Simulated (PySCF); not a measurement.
**HOF (hypofluorous acid): PBE/aug-cc-pVTZ**

Aim: the energy change on altering one bond length of HOF (hypofluorous acid) at PBE/aug-cc-pVTZ, from 2 runs. 

The results are computed with PySCF 2.14.0.

1 further run of the same task is left out (set aside as unsound or not needed).

### Step 1. The molecule

The species is HOF (3 atoms), meant as a singlet with charge 0. As SMILES, `OF`. Geometry: relaxed at PBE0-D4/def2-TZVP.

Bond lengths: O1–F2 1.406 Å, O1–H3 0.969 Å. Angles: F2–O1–H3 99.1°.

### Step 2. The energy at PBE/aug-cc-pVTZ

Contents of input.py:

```python
# hypofluorous acid
from pyscf import gto, dft

system = gto.Mole()
system.atom = [
    ('O', (0.430590, -0.210340, 0.216330)),
    ('F', (-0.221910, 1.014620, -0.010980)),
    ('H', (-0.208690, -0.804280, -0.205350)),
]
system.basis = 'aug-cc-pvtz'
system.verbose = 4
system.spin = 0
system.max_memory = 1860
system.charge = 0
system.build()

ks = dft.RKS(system, xc='pbe')
ks.grids.level = 5
ks.conv_tol = 1e-10
ks.kernel()
if not ks.converged:
    ks = ks.newton().run(ks.mo_coeff, ks.mo_occ)

e_final = ks.e_tot
print(f'total energy: {e_final:.8f} hartree')
```

The run is started by

```sh
$ OMP_NUM_THREADS=1 python input.py
```

What it wrote:

```text
PySCF version 2.14.0

[INPUT] num. atoms = 3
[INPUT] num. electrons = 18
[INPUT] charge = 0
[INPUT] spin (= nelec alpha-beta = 2S) = 0
[INPUT] symmetry False subgroup None
[INPUT] Mole.unit = angstrom
[INPUT] Symbol           X                Y                Z      unit          X                Y                Z       unit  Magmom
[INPUT]  1 O      0.430590000000  -0.210340000000   0.216330000000 AA    0.813697171976  -0.397484993041   0.408804452527 Bohr   0.0
[INPUT]  2 F     -0.221910000000   1.014620000000  -0.010980000000 AA   -0.419349124302   1.917353920506  -0.020749192848 Bohr   0.0
[INPUT]  3 H     -0.208690000000  -0.804280000000  -0.205350000000 AA   -0.394366944935  -1.519868927465  -0.388055259679 Bohr   0.0

nuclear repulsion = 34.0627011240133
number of shells = 35
number of NR pGTOs = 141
number of NR cGTOs = 115
basis = aug-cc-pvtz
ecp = {}

******** <class 'pyscf.dft.rks.RKS'> ********
method = RKS
initial guess = minao
damping factor = 0
level_shift factor = 0
DIIS = <class 'pyscf.scf.diis.CDIIS'>
diis_start_cycle = 1
diis_space = 8
diis_damp = 0
SCF conv_tol = 1e-10
SCF conv_tol_grad = None
SCF max_cycles = 50
direct_scf = True
direct_scf_tol = 1e-13
XC library pyscf.dft.libxc version 7.0.0
    S. Lehtola, C. Steigemann, M. J.T. Oliveira, and M. A.L. Marques.,  SoftwareX 7, 1–5 (2018)
XC functionals = pbe
    J. P. Perdew, K. Burke, and M. Ernzerhof.,  Phys. Rev. Lett. 77, 3865 (1996)
    J. P. Perdew, K. Burke, and M. Ernzerhof.,  Phys. Rev. Lett. 78, 1396 (1997)
    J. P. Perdew, K. Burke, and M. Ernzerhof.,  Phys. Rev. Lett. 77, 3865 (1996)
    J. P. Perdew, K. Burke, and M. Ernzerhof.,  Phys. Rev. Lett. 78, 1396 (1997)
radial grids:
    Treutler-Ahlrichs [JCP 102, 346 (1995); DOI:10.1063/1.469408] (M4) radial grids

becke partition: Becke, JCP 88, 2547 (1988); DOI:10.1063/1.454033
pruning grids: <function nwchem_prune>
grids dens level: 5
symmetrized grids: False
atomic radii adjust function: <function treutler_atomic_radii_adjust>
small_rho_cutoff = 0
Set gradient conv threshold to 1e-05
Initial guess from minao.
tot grids = 110400
init E= -175.562093263311
  HOMO = -0.32973440268246  LUMO = -0.133854811522875  gap/eV = 5.33016
cycle= 1 E= -175.418778235055  delta_E= 0.143  |g|= 0.404  |ddm|= 1.11
  HOMO = -0.194821458657687  LUMO = -0.0515057306874098  gap/eV = 3.89982
cycle= 2 E= -175.388297042929  delta_E= 0.0305  |g|= 0.574  |ddm|= 0.548
  HOMO = -0.27153261424947  LUMO = -0.113008343432657  gap/eV = 4.31367
cycle= 3 E= -175.440098217949  delta_E= -0.0518  |g|= 0.205  |ddm|= 0.352
  HOMO = -0.268313361391526  LUMO = -0.111583797144467  gap/eV = 4.26483
cycle= 4 E= -175.445773630528  delta_E= -0.00568  |g|= 0.0829  |ddm|= 0.0996
  HOMO = -0.263721146210431  LUMO = -0.104174751201031  gap/eV = 4.34148
cycle= 5 E= -175.446794589043  delta_E= -0.00102  |g|= 0.0111  |ddm|= 0.035
  HOMO = -0.264454605306337  LUMO = -0.105056956288564  gap/eV = 4.33743
cycle= 6 E= -175.446813826767  delta_E= -1.92e-05  |g|= 0.000545  |ddm|= 0.00482
  HOMO = -0.264484665695532  LUMO = -0.105086390521906  gap/eV = 4.33745
cycle= 7 E= -175.446813878527  delta_E= -5.18e-08  |g|= 0.000222  |ddm|= 0.000488
  HOMO = -0.264477903556031  LUMO = -0.105087605216594  gap/eV = 4.33723
cycle= 8 E= -175.446813888865  delta_E= -1.03e-08  |g|= 1.8e-05  |ddm|= 0.000135
  HOMO = -0.264479715797437  LUMO = -0.105089360555871  gap/eV = 4.33723
cycle= 9 E= -175.446813888913  delta_E= -4.81e-11  |g|= 2.81e-06  |ddm|= 1.17e-05
  HOMO = -0.26447994440378  LUMO = -0.105089461471648  gap/eV = 4.33724
Extra cycle  E= -175.446813888913  delta_E= -5.68e-14  |g|= 2.64e-06  |ddm|= 2.37e-06
converged SCF energy = -175.446813888913
total energy: -175.44681389 hartree
```

It took 7.2 s on 1 thread of Arm Neoverse V2, shared host; peak memory 0.58 GiB.

### Step 3. The distorted shape at the same level

Contents of run.py:

```python
from pyscf import gto, dft

mol = gto.M(
    atom=[
    ('O', (0.526465, -0.121265, 0.279571)),
    ('F', (-0.126035, 1.103695, 0.052261)),
    ('H', (-0.208690, -0.804280, -0.205350)),
],
    verbose=3,
    basis='aug-cc-pvtz',
    charge=0,
    spin=0,
    max_memory=1860,
)

mf = dft.RKS(mol)
mf.xc = 'pbe'
mf.conv_tol = 1e-10
mf.grids.level = 5
mf.kernel()
if not mf.converged:
    mf = mf.newton().run(mf.mo_coeff, mf.mo_occ)

etot = mf.e_tot
print('Final energy', etot)
```

The run is started by

```sh
$ OMP_NUM_THREADS=1 python run.py
```

What it wrote:

```text
converged SCF energy = -175.435933811957
Final energy -175.43593381195745
```

Run time: 7.8 s. Hardware: 1 thread of Arm Neoverse V2, shared host; peak memory 0.58 GiB.

### Step 4. Results

At PBE/aug-cc-pVTZ:

| quantity | value |
| --- | --- |
| first shape: total energy | -175.44681 Eh |
| first shape: dipole moment | 1.82 D |
| first shape: HOMO energy | -7.20 eV |
| first shape: LUMO energy | -2.86 eV |
| first shape: HOMO–LUMO gap | 4.34 eV |
| distorted shape: total energy | -175.43593 Eh |
| distorted shape: dipole moment | 1.92 D |
| distorted shape: HOMO energy | -7.05 eV |
| distorted shape: LUMO energy | -2.77 eV |
| distorted shape: HOMO–LUMO gap | 4.28 eV |
| energy change with the O1–H3 bond stretched from 0.969 to 1.115 Å | 0.296 eV |

What this shows: With the O1–H3 bond stretched from 0.969 to 1.115 Å the energy rises by 0.30 eV (28.6 kJ/mol). The first shape isn't relaxed at this level, so the change isn't measured from a minimum. Mulliken charges (first shape) run from -0.16 on F2 to +0.23 on H3; in a basis this large or diffuse they mean little. Mulliken charges (distorted shape) run from -0.17 on O1 to +0.32 on H3; in a basis this large or diffuse they mean little.
